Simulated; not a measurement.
**Al₂H₂ (singlet): wB97M-V, B2PLYP, RKS PBE0 over a scan of the scale of all distances, 6-31G**

How well do these functionals follow the top wave-function level for Al₂H₂ (singlet) over a scan of the scale of all distances?

Method: 6-31G, all electrons in the functionals, frozen cores in the correlation of double hybrids and RPA; program: unnamed code, Gaussian basis.

Plan: wB97M-V, B2PLYP, RKS PBE0, at 0.889; 1.000; 1.133; 1.287; 1.514; 1.751; 2.005; 2.363.

8 further runs of the same task are left out: 6 that didn't finish, 2 set aside as unsound or not needed.

## (1) What is computed

The geometry derives from a PBE0/def2-TZVP stationary point (not a proven minimum). All distances are scaled together.

4 atoms, charge 0, spin multiplicity 1.

Atoms are counted from 1 here; the program's logs count them from 0.

Bond lengths: Al1–Al2 2.635 Å, Al1–H3 1.622 Å, Al2–H4 1.622 Å. Angles: Al2–Al1–H3 120.2°, Al1–Al2–H4 120.2°.

No dispersion term is added; wB97M-V holds VV10 nonlocal correlation.

The geometry shown and the zero of energy belong to the point 1.000. The yardstick, FCI, and other wave-function levels (R restricted, U unrestricted, valence and pair active spaces) come from earlier runs.

## (2) wB97M-V, 0.889

in.yaml reads:

```yaml
crystal:
  periodic: [false, false, false]
  atoms:
    - {symbol: Al, position_ang: [0.000000, -0.136465, 1.163158]}
    - {symbol: Al, position_ang: [0.000000, 0.136465, -1.163158]}
    - {symbol: H, position_ang: [0.000000, 1.016925, 2.029157]}
    - {symbol: H, position_ang: [0.000000, -1.016925, -2.029157]}
basis:
  gaussian: {orbitals: 6-31G}
magnetization: {spin_polarized: true, initial_magnetization: 0}
hamiltonian: {xc: {name: wB97M-V}}
output: {forces: true, orbitals: {seedname: orbitals}}
```

Launch:

```sh
dft run in.yaml --threads 1 --pin off --events-out ev --progress --plain --max-ram 2393MiB
```

The log of the run (excerpt; [...] marks lines left out):

```text
Functional definition: wB97M-V
  name "wB97M-V"
  cite "Mardirossian & Head-Gordon, J. Chem. Phys. 144, 214110 (2016) doi:10.1063/1.4952647"
  cite "Becke, J. Chem. Phys. 107, 8554 (1997) doi:10.1063/1.475007"
  cite "Vydrov & Van Voorhis, J. Chem. Phys. 133, 244103 (2010) doi:10.1063/1.3521275"
  # Of w^i u^j: cxij and so on, Table III.
[...]
  gx(w, u) = 1 - cx + cx01*u + cx10*w
  gss(w, u) = css00 + css04*u^4 + css10*w + css20*w^2 + css43*w^4*u^3
  gos(w, u) = cos00 + cos10*w + (cos20 + cos21*u)*w^2 + (cos60 + cos61*u)*w^6
[...]
      + integral(e_c_pw_mod_opposite_spin*gos(b97_w_opposite, b97_u_opposite)) + vv10(b, c)
340 factors; integrals over basis functions are off by at most 1.3e-4 eV
164 factors; integrals over basis functions are off by at most 2.9e-6 eV
[...]
mean field -13220.69030039 eV, -485.8514072337 hartree, gradient 2.1e-6 eV, S^2 0.000000; 3 other end points of the search recorded, 0 dependent functions left out
[...]
reference -13220.69034663 eV, -485.8514089329 hartree; 14, 14 occupied and 16, 16 virtual orbitals, 340 factors
Total energy: -13220.69034663 eV, -485.8514089329 hartree
Atom 0 at     0.000000    -0.136465     1.163158 Å, force     0.000000    -2.378336     0.032618 eV/Å
Atom 1 at     0.000000     0.136465    -1.163158 Å, force     0.000000     2.378336    -0.032618 eV/Å
Atom 2 at     0.000000     1.016925     2.029157 Å, force    -0.000000     2.428138     2.129109 eV/Å
Atom 3 at     0.000000    -1.016925    -2.029157 Å, force     0.000000    -2.428138    -2.129109 eV/Å
Dipole moment:    -0.000000     0.000000     0.000000 e Å
```

Wall time 12 s (1 thread of Arm Neoverse V1, shared host).

From the report: ⟨S²⟩ of the determinant 0.000 (pure singlet: 0.00).

## (3) wB97M-V, 1.000

in.yaml reads:

```yaml
crystal:
  periodic: [false, false, false]
  atoms:
    - {symbol: Al, position_ang: [0.000000, -0.153504, 1.308389]}
    - {symbol: Al, position_ang: [0.000000, 0.153504, -1.308389]}
    - {symbol: H, position_ang: [0.000000, 1.143898, 2.282516]}
    - {symbol: H, position_ang: [0.000000, -1.143898, -2.282516]}
basis:
  gaussian: {orbitals: 6-31G}
magnetization: {spin_polarized: true, initial_magnetization: 0}
hamiltonian: {xc: {name: wB97M-V}}
output: {orbitals: {seedname: orbitals}}
```

The command is unchanged.

The log of the run (excerpt; [...] marks lines left out):

```text
Functional definition: wB97M-V
  name "wB97M-V"
  cite "Mardirossian & Head-Gordon, J. Chem. Phys. 144, 214110 (2016) doi:10.1063/1.4952647"
  cite "Becke, J. Chem. Phys. 107, 8554 (1997) doi:10.1063/1.475007"
  cite "Vydrov & Van Voorhis, J. Chem. Phys. 133, 244103 (2010) doi:10.1063/1.3521275"
  # Of w^i u^j: cxij and so on, Table III.
[...]
  gx(w, u) = 1 - cx + cx01*u + cx10*w
[...]
340 factors; integrals over basis functions are off by at most 1.5e-4 eV
164 factors; integrals over basis functions are off by at most 4.4e-6 eV
[...]
mean field -13221.54062784 eV, -485.8826561912 hartree, gradient 2.4e-6 eV, S^2 0.000000; 2 other end points of the search recorded, 0 dependent functions left out
reference -13221.54067566 eV, -485.8826579483 hartree; 14, 14 occupied and 16, 16 virtual orbitals, 340 factors
Total energy: -13221.54067566 eV, -485.8826579483 hartree
```

It took 11 s on 1 thread of Arm Neoverse V1, shared host.

From the report: ⟨S²⟩ of the determinant 0.000 (pure singlet: 0.00).

## (4) wB97M-V, 1.133

in.yaml reads:

```yaml
crystal:
  periodic: [false, false, false]
  atoms:
    - {symbol: Al, position_ang: [0.000000, -0.173920, 1.482405]}
    - {symbol: Al, position_ang: [0.000000, 0.173920, -1.482405]}
    - {symbol: H, position_ang: [0.000000, 1.296036, 2.586091]}
    - {symbol: H, position_ang: [0.000000, -1.296036, -2.586091]}
basis:
  gaussian: {orbitals: 6-31G}
magnetization: {spin_polarized: true, initial_magnetization: 0}
hamiltonian: {xc: {name: wB97M-V}}
output: {forces: true, orbitals: {seedname: orbitals}}
```

The command is unchanged.

The log of the run:

```text
Functional definition: wB97M-V
  name "wB97M-V"
  cite "Mardirossian & Head-Gordon, J. Chem. Phys. 144, 214110 (2016) doi:10.1063/1.4952647"
  cite "Becke, J. Chem. Phys. 107, 8554 (1997) doi:10.1063/1.475007"
  cite "Vydrov & Van Voorhis, J. Chem. Phys. 133, 244103 (2010) doi:10.1063/1.3521275"
  # Of w^i u^j: cxij and so on, Table III.
  parameter omega = 0.3/bohr
  parameter cx = 0.15
  parameter cx01 = 1.007
  parameter cx10 = 0.259
  parameter css00 = 0.443
  parameter css04 = -1.437
  parameter css10 = -4.535
  parameter css20 = -3.390
  parameter css43 = 4.278
  parameter cos00 = 1.000
  parameter cos10 = 1.358
  parameter cos20 = 2.924
  parameter cos21 = -8.812
  parameter cos60 = -1.390
  parameter cos61 = 9.142
  parameter b = 6.0
  parameter c = 0.01
  gx(w, u) = 1 - cx + cx01*u + cx10*w
  gss(w, u) = css00 + css04*u^4 + css10*w + css20*w^2 + css43*w^4*u^3
  gos(w, u) = cos00 + cos10*w + (cos20 + cos21*u)*w^2 + (cos60 + cos61*u)*w^6
  exchange = spin_sum(e_x_unif_sr(omega)*gx(b97_w, b97_u_x)) + cx*exact_x_sr(omega) + exact_x_lr(omega)
  correlation = spin_sum(e_c_pw_mod_same_spin*gss(b97_w, b97_u_same))
      + integral(e_c_pw_mod_opposite_spin*gos(b97_w_opposite, b97_u_opposite)) + vv10(b, c)
340 factors; integrals over basis functions are off by at most 1.5e-4 eV
164 factors; integrals over basis functions are off by at most 3.9e-6 eV
mean field evaluation 1: about -13220.4938 eV, gradient 7.6e0 eV
mean field evaluation 2: about -13221.1719 eV, gradient 2.4e0 eV
mean field evaluation 4: about -13221.2295 eV, gradient 3.8e-1 eV
mean field evaluation 8: about -13221.2396 eV, gradient 2.5e-2 eV
mean field evaluation 16: about -13221.2396 eV, gradient 3.2e-5 eV
mean field -13221.23961704 eV, -485.8715942480 hartree, gradient 3.2e-5 eV, S^2 0.000000; 2 other end points of the search recorded, 0 dependent functions left out
the calculation of the forces begins
reference -13221.23966627 eV, -485.8715960573 hartree; 14, 14 occupied and 16, 16 virtual orbitals, 340 factors
Total energy: -13221.23966627 eV, -485.8715960573 hartree
Atom 0 at     0.000000    -0.173920     1.482405 Å, force     0.000000     0.948525     0.519663 eV/Å
Atom 1 at     0.000000     0.173920    -1.482405 Å, force    -0.000000    -0.948525    -0.519663 eV/Å
Atom 2 at     0.000000     1.296036     2.586091 Å, force    -0.000000    -0.971488    -0.783845 eV/Å
Atom 3 at     0.000000    -1.296036    -2.586091 Å, force     0.000000     0.971488     0.783845 eV/Å
Dipole moment:    -0.000000    -0.000000     0.000000 e Å
```

Wall time 9 s (1 thread of Arm Neoverse V1, shared host).

From the report: ⟨S²⟩ of the determinant 0.000 (pure singlet: 0.00).

From 1.000: +6.9 kcal/mol.

## (5) wB97M-V, 1.287

in.yaml reads:

```yaml
crystal:
  periodic: [false, false, false]
  atoms:
    - {symbol: Al, position_ang: [0.000000, -0.197560, 1.683897]}
    - {symbol: Al, position_ang: [0.000000, 0.197560, -1.683897]}
    - {symbol: H, position_ang: [0.000000, 1.472197, 2.937598]}
    - {symbol: H, position_ang: [0.000000, -1.472197, -2.937598]}
basis:
  gaussian: {orbitals: 6-31G}
magnetization: {spin_polarized: true, initial_magnetization: 0}
hamiltonian: {xc: {name: wB97M-V}}
output: {forces: true, orbitals: {seedname: orbitals}}
```

Same command.

The log of the run:

```text
Functional definition: wB97M-V
  name "wB97M-V"
  cite "Mardirossian & Head-Gordon, J. Chem. Phys. 144, 214110 (2016) doi:10.1063/1.4952647"
  cite "Becke, J. Chem. Phys. 107, 8554 (1997) doi:10.1063/1.475007"
  cite "Vydrov & Van Voorhis, J. Chem. Phys. 133, 244103 (2010) doi:10.1063/1.3521275"
  # Of w^i u^j: cxij and so on, Table III.
  parameter omega = 0.3/bohr
  parameter cx = 0.15
  parameter cx01 = 1.007
  parameter cx10 = 0.259
  parameter css00 = 0.443
  parameter css04 = -1.437
  parameter css10 = -4.535
  parameter css20 = -3.390
  parameter css43 = 4.278
  parameter cos00 = 1.000
  parameter cos10 = 1.358
  parameter cos20 = 2.924
  parameter cos21 = -8.812
  parameter cos60 = -1.390
  parameter cos61 = 9.142
  parameter b = 6.0
  parameter c = 0.01
  gx(w, u) = 1 - cx + cx01*u + cx10*w
  gss(w, u) = css00 + css04*u^4 + css10*w + css20*w^2 + css43*w^4*u^3
  gos(w, u) = cos00 + cos10*w + (cos20 + cos21*u)*w^2 + (cos60 + cos61*u)*w^6
  exchange = spin_sum(e_x_unif_sr(omega)*gx(b97_w, b97_u_x)) + cx*exact_x_sr(omega) + exact_x_lr(omega)
  correlation = spin_sum(e_c_pw_mod_same_spin*gss(b97_w, b97_u_same))
      + integral(e_c_pw_mod_opposite_spin*gos(b97_w_opposite, b97_u_opposite)) + vv10(b, c)
340 factors; integrals over basis functions are off by at most 1.9e-4 eV
164 factors; integrals over basis functions are off by at most 9.6e-6 eV
mean field evaluation 1: about -13219.0618 eV, gradient 9.4e0 eV
mean field evaluation 2: about -13220.1865 eV, gradient 3.5e0 eV
mean field evaluation 4: about -13220.3225 eV, gradient 3.6e-1 eV
mean field evaluation 8: about -13220.3284 eV, gradient 1.5e-2 eV
mean field evaluation 16: about -13220.3284 eV, gradient 5.1e-5 eV
mean field -13220.32838974 eV, -485.8381072624 hartree, gradient 5.1e-5 eV, S^2 0.000000; 2 other end points of the search recorded, 0 dependent functions left out
the calculation of the forces begins
reference -13220.32844012 eV, -485.8381091139 hartree; 14, 14 occupied and 16, 16 virtual orbitals, 340 factors
Total energy: -13220.32844012 eV, -485.8381091139 hartree
Atom 0 at     0.000000    -0.197560     1.683897 Å, force     0.000000     1.536302     0.961947 eV/Å
Atom 1 at     0.000000     0.197560    -1.683897 Å, force    -0.000000    -1.536302    -0.961947 eV/Å
Atom 2 at     0.000000     1.472197     2.937598 Å, force    -0.000000    -1.518757    -1.144189 eV/Å
Atom 3 at     0.000000    -1.472197    -2.937598 Å, force     0.000000     1.518757     1.144189 eV/Å
Dipole moment:    -0.000000    -0.000000     0.000000 e Å
```

Run time: 8.5 s. Hardware: 1 thread of Arm Neoverse V1, shared host.

From the report: ⟨S²⟩ of the determinant 0.000 (pure singlet: 0.00).

From 1.000: +28.0 kcal/mol.

## (6) wB97M-V, 1.514

in.yaml reads:

```yaml
crystal:
  periodic: [false, false, false]
  atoms:
    - {symbol: Al, position_ang: [0.000000, -0.232405, 1.980901]}
    - {symbol: Al, position_ang: [0.000000, 0.232405, -1.980901]}
    - {symbol: H, position_ang: [0.000000, 1.731862, 3.455729]}
    - {symbol: H, position_ang: [0.000000, -1.731862, -3.455729]}
basis:
  gaussian: {orbitals: 6-31G}
magnetization: {spin_polarized: true, initial_magnetization: 0}
hamiltonian: {xc: {name: wB97M-V}}
output: {orbitals: {seedname: orbitals}}
```

Same command.

The log of the run:

```text
Functional definition: wB97M-V
  name "wB97M-V"
  cite "Mardirossian & Head-Gordon, J. Chem. Phys. 144, 214110 (2016) doi:10.1063/1.4952647"
  cite "Becke, J. Chem. Phys. 107, 8554 (1997) doi:10.1063/1.475007"
  cite "Vydrov & Van Voorhis, J. Chem. Phys. 133, 244103 (2010) doi:10.1063/1.3521275"
  # Of w^i u^j: cxij and so on, Table III.
  parameter omega = 0.3/bohr
  parameter cx = 0.15
  parameter cx01 = 1.007
  parameter cx10 = 0.259
  parameter css00 = 0.443
  parameter css04 = -1.437
  parameter css10 = -4.535
  parameter css20 = -3.390
  parameter css43 = 4.278
  parameter cos00 = 1.000
  parameter cos10 = 1.358
  parameter cos20 = 2.924
  parameter cos21 = -8.812
  parameter cos60 = -1.390
  parameter cos61 = 9.142
  parameter b = 6.0
  parameter c = 0.01
  gx(w, u) = 1 - cx + cx01*u + cx10*w
  gss(w, u) = css00 + css04*u^4 + css10*w + css20*w^2 + css43*w^4*u^3
  gos(w, u) = cos00 + cos10*w + (cos20 + cos21*u)*w^2 + (cos60 + cos61*u)*w^6
  exchange = spin_sum(e_x_unif_sr(omega)*gx(b97_w, b97_u_x)) + cx*exact_x_sr(omega) + exact_x_lr(omega)
  correlation = spin_sum(e_c_pw_mod_same_spin*gss(b97_w, b97_u_same))
      + integral(e_c_pw_mod_opposite_spin*gos(b97_w_opposite, b97_u_opposite)) + vv10(b, c)
340 factors; integrals over basis functions are off by at most 1.7e-4 eV
164 factors; integrals over basis functions are off by at most 1.4e-5 eV
mean field evaluation 1: about -13216.4186 eV, gradient 1.2e1 eV
mean field evaluation 2: about -13218.2945 eV, gradient 5.9e0 eV
mean field evaluation 4: about -13218.7493 eV, gradient 4.0e-1 eV
mean field evaluation 8: about -13218.7541 eV, gradient 1.6e-2 eV
mean field evaluation 16: about -13218.7541 eV, gradient 8.3e-5 eV
mean field -13218.75406873 eV, -485.7802520327 hartree, gradient 8.3e-5 eV, S^2 0.000000; 1 other end points of the search recorded, 0 dependent functions left out
reference -13218.75412064 eV, -485.7802539402 hartree; 14, 14 occupied and 16, 16 virtual orbitals, 340 factors
Total energy: -13218.75412064 eV, -485.7802539402 hartree
```

It took 7 s on 1 thread of Arm Neoverse V1, shared host.

From the report: ⟨S²⟩ of the determinant 0.000 (pure singlet: 0.00).

From 1.000: +64.3 kcal/mol.

## (7) wB97M-V, 1.751

in.yaml reads:

```yaml
crystal:
  periodic: [false, false, false]
  atoms:
    - {symbol: Al, position_ang: [0.000000, -0.268786, 2.290989]}
    - {symbol: Al, position_ang: [0.000000, 0.268786, -2.290989]}
    - {symbol: H, position_ang: [0.000000, 2.002965, 3.996686]}
    - {symbol: H, position_ang: [0.000000, -2.002965, -3.996686]}
basis:
  gaussian: {orbitals: 6-31G}
magnetization: {spin_polarized: true, initial_magnetization: 0}
hamiltonian: {xc: {name: wB97M-V}}
output: {orbitals: {seedname: orbitals}}
```

The command is unchanged.

The log of the run:

```text
Functional definition: wB97M-V
  name "wB97M-V"
  cite "Mardirossian & Head-Gordon, J. Chem. Phys. 144, 214110 (2016) doi:10.1063/1.4952647"
  cite "Becke, J. Chem. Phys. 107, 8554 (1997) doi:10.1063/1.475007"
  cite "Vydrov & Van Voorhis, J. Chem. Phys. 133, 244103 (2010) doi:10.1063/1.3521275"
  # Of w^i u^j: cxij and so on, Table III.
  parameter omega = 0.3/bohr
  parameter cx = 0.15
  parameter cx01 = 1.007
  parameter cx10 = 0.259
  parameter css00 = 0.443
  parameter css04 = -1.437
  parameter css10 = -4.535
  parameter css20 = -3.390
  parameter css43 = 4.278
  parameter cos00 = 1.000
  parameter cos10 = 1.358
  parameter cos20 = 2.924
  parameter cos21 = -8.812
  parameter cos60 = -1.390
  parameter cos61 = 9.142
  parameter b = 6.0
  parameter c = 0.01
  gx(w, u) = 1 - cx + cx01*u + cx10*w
  gss(w, u) = css00 + css04*u^4 + css10*w + css20*w^2 + css43*w^4*u^3
  gos(w, u) = cos00 + cos10*w + (cos20 + cos21*u)*w^2 + (cos60 + cos61*u)*w^6
  exchange = spin_sum(e_x_unif_sr(omega)*gx(b97_w, b97_u_x)) + cx*exact_x_sr(omega) + exact_x_lr(omega)
  correlation = spin_sum(e_c_pw_mod_same_spin*gss(b97_w, b97_u_same))
      + integral(e_c_pw_mod_opposite_spin*gos(b97_w_opposite, b97_u_opposite)) + vv10(b, c)
340 factors; integrals over basis functions are off by at most 2.3e-4 eV
164 factors; integrals over basis functions are off by at most 2.0e-5 eV
mean field evaluation 1: about -13213.5994 eV, gradient 1.3e1 eV
mean field evaluation 2: about -13215.7114 eV, gradient 9.4e0 eV
mean field evaluation 4: about -13217.1499 eV, gradient 5.7e-1 eV
mean field evaluation 8: about -13217.1616 eV, gradient 3.0e-2 eV
mean field evaluation 16: about -13217.1616 eV, gradient 1.5e-4 eV
mean field evaluation 32: about -13216.5594 eV, gradient 3.3e0 eV
mean field -13217.16164219 eV, -485.7217314367 hartree, gradient 8.3e-6 eV, S^2 0.000000; 3 other end points of the search recorded, 0 dependent functions left out
reference -13217.16169561 eV, -485.7217333997 hartree; 14, 14 occupied and 16, 16 virtual orbitals, 340 factors
Total energy: -13217.16169561 eV, -485.7217333997 hartree
```

Run time: 11 s. Hardware: 1 thread of Arm Neoverse V1, shared host.

From the report: ⟨S²⟩ of the determinant 0.000 (pure singlet: 0.00).

From 1.000: +101.0 kcal/mol.

[end of part 1 of 3]
